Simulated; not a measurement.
CaS (rock salt): values from a third-order Birch-Murnaghan fit to a volume scan beside measured ones. Computed values: r2SCAN (plane waves to 500 eV, PAW, scalar-relativistic). CaS was relaxed with its symmetry unable to fall.

| quantity | reference | kind |
|---|---|---|
| Lattice constant a (Å) | 5.689 | measured, room temperature or unstated |
| Bulk modulus B₀ (GPa) | 64 | measured, room temperature or unstated |

References as given in: M J Lucero, T M Henderson, G E Scuseria, Journal of Physics Condensed Matter (2012), arXiv:1111.4515; S. C. Rakesh Roshan, N. Yedukondalu, Rajmohan Muthaiah et al., ACS Applied Energy Materials (2021), arXiv:2110.13857. Values not taken to low temperature hold thermal and zero-point shifts that a static calculation lacks, so small differences there are no errors of the method.

Estimate the r2SCAN values and the sign and size of each difference.


```csv
quantity,r2SCAN,difference
Lattice constant a (Å),5.696,+0.1 %
Bulk modulus B₀ (GPa),61.4,-4.1 %
```



(Under strain, the slope of the energy per volume gives the stress and its curvature an elastic modulus.)
